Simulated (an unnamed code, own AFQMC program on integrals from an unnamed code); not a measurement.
**CH3Si+ (triplet): AFQMC on the coupled-cluster ladder, cc-pVTZ**

How near does AFQMC come to the top of the ladder for CH3Si+ (triplet)?

Method: cc-pVTZ, frozen cores; program: unnamed code, Gaussian basis, and an in-house AFQMC program on its integrals; all values are calculated.

The runs, in order: 

**1. What is computed**

The geometry is a PBE0/def2-TZVP stationary point (not a proven minimum) of the parent state, kept for this charge and spin.

5 atoms, charge 1, spin multiplicity 3.

Atoms are counted from 1 here; the program's logs count them from 0.

Bond lengths: Si1–C2 1.890 Å, Si1–H3 1.488 Å, Si1–H4 1.488 Å, Si1–H5 1.492 Å. Angles: C2–Si1–H3 112.5°, C2–Si1–H4 112.5°, C2–Si1–H5 101.7°, H3–Si1–H4 109.7°, H3–Si1–H5 110.2°, H4–Si1–H5 110.2°.

**2. CCSD(T) on ROHF**

Input file in.yaml:

```yaml
crystal:
  periodic: [false, false, false]
  atoms:
    - {symbol: Si, position_ang: [-0.002716, 0.000000, 0.492711]}
    - {symbol: C, position_ang: [0.023717, -0.000001, -1.396758]}
    - {symbol: H, position_ang: [0.630455, -1.216386, 1.069825]}
    - {symbol: H, position_ang: [0.630650, 1.216284, 1.069826]}
    - {symbol: H, position_ang: [-1.468051, 0.000117, 0.775218]}
basis:
  gaussian: {orbitals: cc-pVTZ}
total_charge: 1
magnetization: {spin_polarized: false, initial_magnetization: 2}
correlation: {method: ccsd_t, electrons: outside_noble_gas, hamiltonian_folder: ham}
```

Launch:

```bash
dft run in.yaml --threads 1 --pin off --events-out ev --progress --plain --max-ram 16896MiB --backend cuda --devices 0, --max-vram 18GiB
```

What it wrote (excerpt; [...] marks lines left out):

```text
Functional definition: HF
  name "HF"
  cite "Fock, Z. Phys. 61, 126 (1930) doi:10.1007/BF01340294"
  parent pbe
[...]
606 factors; integrals over basis functions are off by at most 1.2e-3 eV
[...]
mean field -8927.26055175 eV, -328.0707741623 hartree, gradient 4.4e-6 eV, S^2 2.000000; 7 other end points of the search recorded, 0 dependent functions left out
[...]
determinant -8927.26055175 eV, -328.0707741623 hartree, with singles and doubles -8933.60245236 eV, -328.3038347108 hartree
determinant -8927.15709004 eV, -328.0669720144 hartree, with singles and doubles -8933.48730385 eV, -328.2996030814 hartree
determinant -8924.89007036 eV, -327.9836605779 hartree, with singles and doubles -8931.61235766 eV, -328.2307000797 hartree
determinant -8927.26055175 eV, -328.0707741623 hartree, with singles and doubles -8933.47770788 eV, -328.2992504360 hartree
determinant -8927.15709004 eV, -328.0669720144 hartree, with singles and doubles -8933.36287031 eV, -328.2950302331 hartree
6 core orbitals not correlated: weight in the atoms' cores, before any rotation towards them, 1.000 or more for the frozen orbitals, at most 0.000 for the correlated occupied ones
reference -8927.26055175 eV, -328.0707741623 hartree; 6, 4 occupied and 94, 96 virtual orbitals, 606 factors
second order -4.96399564 eV of doubles, -0.06953297 eV of singles
cycle   1  -6.21715513 eV  change    1.0e-6 eV  update   4.7e-6
perturbative correction -0.20896267 eV, -0.0076792365 hartree
Total energy: -8933.68666955 eV, -328.3069296358 hartree
```

Wall time 6 s (1 × NVIDIA H100 80GB HBM3 with 1 thread of AMD EPYC 7R13 (Zen 3), shared host); peak host memory 1.9 GiB.

From the report: correlation -6.4261 eV; T1 0.036; largest double amplitude 0.06.

This run also writes the integrals to the folder ham.

**3. PBE (unrestricted)**

in.yaml, as its differences from that of step 2:

```diff
@@ -11,3 +11,4 @@
 total_charge: 1
-magnetization: {spin_polarized: false, initial_magnetization: 2}
-correlation: {method: ccsd_t, electrons: outside_noble_gas, hamiltonian_folder: ham}
+magnetization: {spin_polarized: true, initial_magnetization: 2}
+hamiltonian: {xc: {name: PBE}}
+output: {orbitals: {seedname: orbitals}}
```

Launch:

```bash
dft run in.yaml --threads 1 --pin off --events-out ev --progress --plain --max-ram 5632MiB --backend cpu
```

What it wrote:

```text
Functional definition: PBE
  name "PBE"
  cite "Perdew, Burke & Ernzerhof, Phys. Rev. Lett. 77, 3865 (1996) doi:10.1103/PhysRevLett.77.3865"
  parent pbe
  parameter kappa = 0.804
  parameter beta = 0.06672455060314922
  exchange = pbe_x(kappa = kappa, mu = beta*pi^2/3)
  correlation = pbe_c(beta = beta)
619 factors; their error is unknown
mean field evaluation 1: about -8941.1760 eV, gradient 1.4e1 eV
mean field evaluation 2: about -8941.6010 eV, gradient 1.1e1 eV
mean field evaluation 4: about -8942.4989 eV, gradient 2.3e0 eV
mean field evaluation 8: about -8942.5451 eV, gradient 3.1e-2 eV
mean field evaluation 16: about -8942.5191 eV, gradient 6.3e-5 eV
mean field evaluation 32: about -8939.0889 eV, gradient 8.2e-4 eV
mean field evaluation 64: about -8942.4759 eV, gradient 2.2e-1 eV
mean field -8942.51911390 eV, -328.6315159786 hartree, gradient 8.0e-6 eV, S^2 2.025914; 7 other end points of the search recorded, 0 dependent functions left out
reference -8942.51914809 eV, -328.6315172352 hartree; 12, 10 occupied and 94, 96 virtual orbitals, 619 factors
Total energy: -8942.51914809 eV, -328.6315172352 hartree
```

Wall time 7 s (1 thread of AMD EPYC 7R13 (Zen 3), shared host); peak memory 1.9 GiB.

From the report: ⟨S²⟩ of the determinant 2.026 (pure triplet: 2.00).

**4. r2SCAN (unrestricted)**

in.yaml, as its differences from that of step 3:

```diff
@@ -12,3 +12,2 @@
 magnetization: {spin_polarized: true, initial_magnetization: 2}
-hamiltonian: {xc: {name: PBE}}
-output: {orbitals: {seedname: orbitals}}
+hamiltonian: {xc: {name: r2SCAN}}
```

Launched as before.

What it wrote:

```text
Functional definition: r2SCAN
  name "r2SCAN"
  cite "Furness, Kaplan, Ning, Perdew & Sun, J. Phys. Chem. Lett. 11, 8208 (2020) doi:10.1021/acs.jpclett.0c02405"
  cite "Furness, Kaplan, Ning, Perdew & Sun, J. Phys. Chem. Lett. 11, 9248 (2020) doi:10.1021/acs.jpclett.0c03077"
  parent r2scan
  parameter k0 = 0.174
  parameter k1 = 0.065
  parameter a1 = 4.9479
  exchange = r2scan_x(k0 = k0, k1 = k1, a1 = a1)
  correlation = r2scan_c
619 factors; their error is unknown
mean field evaluation 1: about -8945.9541 eV, gradient 1.2e1 eV
mean field evaluation 2: about -8946.4048 eV, gradient 8.9e0 eV
mean field evaluation 4: about -8946.9392 eV, gradient 1.9e0 eV
mean field evaluation 8: about -8946.9478 eV, gradient 3.7e-2 eV
mean field evaluation 16: about -8946.9479 eV, gradient 6.9e-5 eV
mean field evaluation 32: about -8946.8191 eV, gradient 1.7e-5 eV
mean field -8946.94789272 eV, -328.7942705985 hartree, gradient 6.2e-6 eV, S^2 2.025205; 4 other end points of the search recorded, 0 dependent functions left out
reference -8946.94790453 eV, -328.7942710323 hartree; 12, 10 occupied and 94, 96 virtual orbitals, 619 factors
Total energy: -8946.94790453 eV, -328.7942710323 hartree
```

It took 10 s on 1 thread of AMD EPYC 7R13 (Zen 3), shared host; peak memory 1.9 GiB.

From the report: ⟨S²⟩ of the determinant 2.025 (pure triplet: 2.00).

**5. PBE0 (unrestricted)**

in.yaml, as its differences from that of step 4:

```diff
@@ -12,2 +12,3 @@
 magnetization: {spin_polarized: true, initial_magnetization: 2}
-hamiltonian: {xc: {name: r2SCAN}}
+hamiltonian: {xc: {name: PBE0}}
+output: {orbitals: {seedname: orbitals}}
```

Same command.

What it wrote:

```text
Functional definition: PBE0
  name "PBE0"
  cite "Adamo & Barone, J. Chem. Phys. 110, 6158 (1999) doi:10.1063/1.478522"
  cite "Perdew, Burke & Ernzerhof, Phys. Rev. Lett. 77, 3865 (1996) doi:10.1103/PhysRevLett.77.3865"
  parent pbe
  parameter a = 0.25
  parameter kappa = 0.804
  parameter beta = 0.06672455060314922
  exchange = (1 - a)*pbe_x(kappa = kappa, mu = beta*pi^2/3) + a*exact_x
  correlation = pbe_c(beta = beta)
637 factors; their error is unknown
mean field evaluation 1: about -8942.6279 eV, gradient 1.0e1 eV
mean field evaluation 2: about -8943.1742 eV, gradient 5.8e0 eV
mean field evaluation 4: about -8943.3867 eV, gradient 8.5e-1 eV
mean field evaluation 8: about -8943.4260 eV, gradient 4.2e-2 eV
mean field evaluation 16: about -8943.4261 eV, gradient 1.0e-4 eV
mean field -8943.42610056 eV, -328.6648471236 hartree, gradient 6.5e-6 eV, S^2 2.015673; 1 other end points of the search recorded, 0 dependent functions left out
reference -8943.42612601 eV, -328.6648480589 hartree; 12, 10 occupied and 94, 96 virtual orbitals, 637 factors
Total energy: -8943.42612601 eV, -328.6648480589 hartree
```

It took 3.9 s on 1 thread of AMD EPYC 7R13 (Zen 3), shared host; peak memory 1.9 GiB.

From the report: ⟨S²⟩ of the determinant 2.016 (pure triplet: 2.00).

**6. B3LYP (unrestricted)**

in.yaml, as its differences from that of step 5:

```diff
@@ -12,3 +12,2 @@
 magnetization: {spin_polarized: true, initial_magnetization: 2}
-hamiltonian: {xc: {name: PBE0}}
-output: {orbitals: {seedname: orbitals}}
+hamiltonian: {xc: {name: B3LYP}}
```

Same command.

What it wrote (excerpt; [...] marks lines left out):

```text
Functional definition: B3LYP
  name "B3LYP"
  cite "Stephens, Devlin, Chabalowski & Frisch, J. Phys. Chem. 98, 11623 (1994) doi:10.1021/j100096a001"
  cite "Becke, Phys. Rev. A 38, 3098 (1988) doi:10.1103/PhysRevA.38.3098"
  cite "Lee, Yang & Parr, Phys. Rev. B 37, 785 (1988) doi:10.1103/PhysRevB.37.785"
  cite "Vosko, Wilk & Nusair, Can. J. Phys. 58, 1200 (1980) doi:10.1139/p80-159"
[...]
628 factors; their error is unknown
[...]
mean field -8948.91538334 eV, -328.8665745450 hartree, gradient 8.5e-6 eV, S^2 2.010975; 1 other end points of the search recorded, 0 dependent functions left out
reference -8948.91560055 eV, -328.8665825273 hartree; 12, 10 occupied and 94, 96 virtual orbitals, 628 factors
Total energy: -8948.91560055 eV, -328.8665825273 hartree
```

Run time: 3.9 s. Hardware: 1 thread of AMD EPYC 7R13 (Zen 3), shared host; peak memory 1.9 GiB.

From the report: ⟨S²⟩ of the determinant 2.011 (pure triplet: 2.00).

**7. wB97M-V (unrestricted)**

in.yaml, as its differences from that of step 6:

```diff
@@ -12,2 +12,3 @@
 magnetization: {spin_polarized: true, initial_magnetization: 2}
-hamiltonian: {xc: {name: B3LYP}}
+hamiltonian: {xc: {name: wB97M-V}}
+output: {orbitals: {seedname: orbitals}}
```

The command is unchanged.

What it wrote (excerpt; [...] marks lines left out):

```text
Functional definition: wB97M-V
  name "wB97M-V"
  cite "Mardirossian & Head-Gordon, J. Chem. Phys. 144, 214110 (2016) doi:10.1063/1.4952647"
  cite "Becke, J. Chem. Phys. 107, 8554 (1997) doi:10.1063/1.475007"
  cite "Vydrov & Van Voorhis, J. Chem. Phys. 133, 244103 (2010) doi:10.1063/1.3521275"
  # Of w^i u^j: cxij and so on, Table III.
[...]
  gx(w, u) = 1 - cx + cx01*u + cx10*w
  gss(w, u) = css00 + css04*u^4 + css10*w + css20*w^2 + css43*w^4*u^3
  gos(w, u) = cos00 + cos10*w + (cos20 + cos21*u)*w^2 + (cos60 + cos61*u)*w^6
[...]
      + integral(e_c_pw_mod_opposite_spin*gos(b97_w_opposite, b97_u_opposite)) + vv10(b, c)
628 factors; their error is unknown
154 factors; integrals over basis functions are off by at most 1.2e-5 eV
[...]
mean field -8946.87516839 eV, -328.7915980287 hartree, gradient 6.2e-6 eV, S^2 2.012177; 1 other end points of the search recorded, 0 dependent functions left out
reference -8946.87520782 eV, -328.7915994776 hartree; 12, 10 occupied and 94, 96 virtual orbitals, 628 factors
Total energy: -8946.87520782 eV, -328.7915994776 hartree
```

Wall time 15 s (1 thread of AMD EPYC 7R13 (Zen 3), shared host); peak memory 1.9 GiB.

From the report: ⟨S²⟩ of the determinant 2.012 (pure triplet: 2.00).

**8. B2PLYP (unrestricted)**

in.yaml, as its differences from that of step 7:

```diff
@@ -12,3 +12,3 @@
 magnetization: {spin_polarized: true, initial_magnetization: 2}
-hamiltonian: {xc: {name: wB97M-V}}
-output: {orbitals: {seedname: orbitals}}
+hamiltonian: {xc: {name: B2PLYP}}
+correlation: {electrons: outside_noble_gas}
```

The command is unchanged.

What it wrote (excerpt; [...] marks lines left out):

```text
Functional definition: B2PLYP
  name "B2PLYP"
  cite "Grimme, J. Chem. Phys. 124, 034108 (2006) doi:10.1063/1.2148954"
  cite "Becke, Phys. Rev. A 38, 3098 (1988) doi:10.1103/PhysRevA.38.3098"
  cite "Lee, Yang & Parr, Phys. Rev. B 37, 785 (1988) doi:10.1103/PhysRevB.37.785"
[...]
606 factors; integrals over basis functions are off by at most 1.2e-3 eV
[...]
mean field -8942.17370937 eV, -328.6188225964 hartree, gradient 6.2e-6 eV, S^2 2.007984; 2 other end points of the search recorded, 0 dependent functions left out
6 core orbitals not correlated: weight in the atoms' cores, before any rotation towards them, 1.000 or more for the frozen orbitals, at most 0.000 for the correlated occupied ones
reference -8942.17384665 eV, -328.6188276411 hartree; 6, 4 occupied and 94, 96 virtual orbitals, 606 factors
second order -6.38619868 eV of doubles, -0.00000000 eV of singles
Total energy: -8943.89812029 eV, -328.6821935287 hartree
```

Wall time 5.5 s (1 thread of AMD EPYC 7R13 (Zen 3), shared host); peak memory 1.9 GiB.

From the report: ⟨S²⟩ of the determinant 2.008 (pure triplet: 2.00).

**9. Phaseless AFQMC, CISD trial on ROHF**

It reads the integrals that the CCSD(T) run on this determinant wrote.

Launch:

```bash
afqmc ham --method phaseless --trial cisd --walkers 400 --populations 10 --least-time 60 --time-step 0.005 --steps-per-block 50 --equilibration-blocks 28 --max-blocks 4000 --target-error 0.00019 --factor-cut 1e-05 --start spin_pure --seed 1100 --release-times 0.24,0.51,0.99,1.62,2.4 --release-step 0.03 --release-every 3 --taylor-order 6
```

What it wrote:

```text
orbitals 100  electrons 6 4  factors 602 of 606
reference energy -328.07077416 Eh
CCSD correlation -0.22847629 Eh in 18 cycles, weight of the determinant in the CISD state 0.8646
energy of the start -328.299248 Eh
 block  time / (1/Eh)  mean weight  energy / Eh
     1     0.250  1.0004  -328.296706
     2     0.500  1.0002  -328.298910
     3     0.750  1.0001  -328.300154
     4     1.000  1.0006  -328.302481
     5     1.250  0.9996  -328.303688
     6     1.500  0.9995  -328.304812
     7     1.750  0.9989  -328.305150
     8     2.000  0.9998  -328.306464
     9     2.250  1.0004  -328.307483
    10     2.500  0.9986  -328.307161
    17     4.250  1.0001  -328.305709
    33     8.250  0.9992  -328.309278
    49    12.250  0.9992  -328.308754
    65    16.250  1.0003  -328.305284
    81    20.250  1.0013  -328.308444
    97    24.250  1.0001  -328.309033
   113    28.250  1.0002  -328.308675
   129    32.250  1.0001  -328.309017
   145    36.250  0.9999  -328.309759
   161    40.250  1.0001  -328.309076
   177    44.250  0.9996  -328.306292
   193    48.250  1.0000  -328.308832
   209    52.250  1.0002  -328.307952
   225    56.250  0.9993  -328.307104
   241    60.250  1.0007  -328.307819
   257    64.250  1.0002  -328.308269
   273    68.250  1.0010  -328.309271
   289    72.250  1.0003  -328.306800
   305    76.250  0.9990  -328.309855
   321    80.250  1.0020  -328.306858
   337    84.250  0.9995  -328.309007
   353    88.250  0.9996  -328.308290
   369    92.250  1.0003  -328.307808
   385    96.250  1.0012  -328.305436
   401   100.250  1.0008  -328.304592
   417   104.250  0.9998  -328.304686
   433   108.250  1.0007  -328.305938
   449   112.250  0.9999  -328.310292
   465   116.250  1.0010  -328.306398
   481   120.250  1.0006  -328.307667
   497   124.250  1.0000  -328.307026
   513   128.250  0.9996  -328.306048
   529   132.250  0.9991  -328.309210
   545   136.250  0.9997  -328.308069
   561   140.250  0.9998  -328.307795
   577   144.250  0.9997  -328.309384
   593   148.250  1.0005  -328.305596
   609   152.250  0.9999  -328.309763
   625   156.250  1.0009  -328.306861
   641   160.250  0.9987  -328.307467
error from the spread of 10 populations
released: time / (1/Eh)  energy / Eh  error  mean overlap
  0.24  -328.308511  0.000206  0.9972
  0.51  -328.308825  0.000179  0.9930
  0.99  -328.309251  0.000178  0.9903
  1.62  -328.310079  0.000455  0.9753
  2.40  -328.309345  0.000247  0.9779
energy -328.308027 +/- 0.000162 Eh
```

Energy -8933.7165 ± 0.0044 eV. Caveats: constraint bias not in the error.

**10. Phaseless AFQMC, single-determinant trial on ROHF**

It reads the integrals that the CCSD(T) run on this determinant wrote.

Launch:

```bash
afqmc ham --method phaseless --trial hf --walkers 400 --populations 10 --least-time 40 --time-step 0.005 --steps-per-block 20 --equilibration-blocks 112 --max-blocks 4000 --target-error 0.0009500000000000001 --factor-cut 1e-05 --start spin_pure --seed 8921 --taylor-order 6
```

What it wrote:

```text
orbitals 100  electrons 6 4  factors 602 of 606
reference energy -328.07077416 Eh
CCSD correlation -0.22847629 Eh in 18 cycles, weight of the determinant in the CISD state 0.8646
energy of the start -328.070777 Eh
 block  time / (1/Eh)  mean weight  energy / Eh
     1     0.100  1.0007  -328.121056
     2     0.200  1.0009  -328.155925
     3     0.300  1.0008  -328.183107
     4     0.400  1.0013  -328.200049
     5     0.500  1.0006  -328.218652
     6     0.600  1.0005  -328.235897
     7     0.700  1.0020  -328.240282
     8     0.800  1.0009  -328.247908
     9     0.900  1.0009  -328.253466
    10     1.000  1.0002  -328.263404
    15     1.500  0.9993  -328.283728
    22     2.200  0.9996  -328.290294
    29     2.900  1.0000  -328.302064
    36     3.600  0.9997  -328.313281
    43     4.300  1.0013  -328.300187
    50     5.000  0.9999  -328.310327
    57     5.700  0.9989  -328.298834
    64     6.400  0.9990  -328.299539
    71     7.100  0.9998  -328.306302
    78     7.800  0.9995  -328.304587
    85     8.500  1.0009  -328.306768
    92     9.200  1.0007  -328.322158
    99     9.900  0.9992  -328.316382
   106    10.600  1.0008  -328.308992
   113    11.300  1.0008  -328.305346
   120    12.000  1.0000  -328.312713
   127    12.700  1.0002  -328.324346
   134    13.400  1.0002  -328.317960
   141    14.100  0.9994  -328.312567
   148    14.800  0.9997  -328.329537
   155    15.500  0.9996  -328.320946
   162    16.200  0.9997  -328.303871
   169    16.900  0.9997  -328.316756
   176    17.600  0.9994  -328.307509
   183    18.300  1.0007  -328.317467
   190    19.000  1.0009  -328.304280
   197    19.700  1.0006  -328.309657
   204    20.400  0.9988  -328.309808
   211    21.100  1.0004  -328.297278
   218    21.800  1.0016  -328.307353
   225    22.500  1.0002  -328.316207
   232    23.200  1.0010  -328.321231
   239    23.900  0.9984  -328.305244
   246    24.600  1.0014  -328.299052
   253    25.300  0.9985  -328.293840
   260    26.000  0.9996  -328.305311
   267    26.700  0.9999  -328.319639
   274    27.400  1.0005  -328.311961
   281    28.100  1.0000  -328.309296
   288    28.800  0.9994  -328.308669
   295    29.500  1.0000  -328.313767
   302    30.200  1.0000  -328.303365
error from the spread of 10 populations
energy -328.310544 +/- 0.000924 Eh
```

Energy -8933.7850 ± 0.0251 eV. Caveats: constraint bias not in the error.

**11. Free-projection AFQMC, CISD trial on ROHF**

It reads the integrals that the CCSD(T) run on this determinant wrote.

Launch:

```bash
afqmc ham --method free --trial cisd --walkers 400 --time-step 0.03 --max-blocks 4000 --target-error 0.00038 --factor-cut 1e-05 --seed 7357 --times 0,0.21,0.42,0.81,1.2,1.8,2.4,3 --taylor-order 8
```

What it wrote:

```text
orbitals 100  electrons 6 4  factors 602 of 606
reference energy -328.07077416 Eh
CCSD correlation -0.22847629 Eh in 18 cycles, weight of the determinant in the CISD state 0.8646
repeat  energy at the last time / Eh  error
    10  -328.308979  0.000473
    20  -328.309313  0.000369
    30  -328.309471  0.000356
time / (1/Eh)  energy / Eh  error  mean overlap
  0.00  -328.299352  0.000090  1.1573
  0.21  -328.303310  0.000085  1.1573
  0.42  -328.305353  0.000118  1.1536
  0.81  -328.307082  0.000123  1.1535
  1.20  -328.307704  0.000163  1.1542
  1.80  -328.308344  0.000277  1.1467
  2.40  -328.308433  0.000249  1.1535
  3.00  -328.309484  0.000344  1.1134
energy -328.309484 +/- 0.000344 Eh
```

Hardware: 1 × NVIDIA H100 80GB HBM3 with 2 threads of AMD EPYC 7R13 (Zen 3), shared host.

Energy -8933.7562 ± 0.0094 eV. The run doesn't count as converged. Caveats: remainder of the start not in the error; start not forgotten.

(Continued in part 2 of 2.)
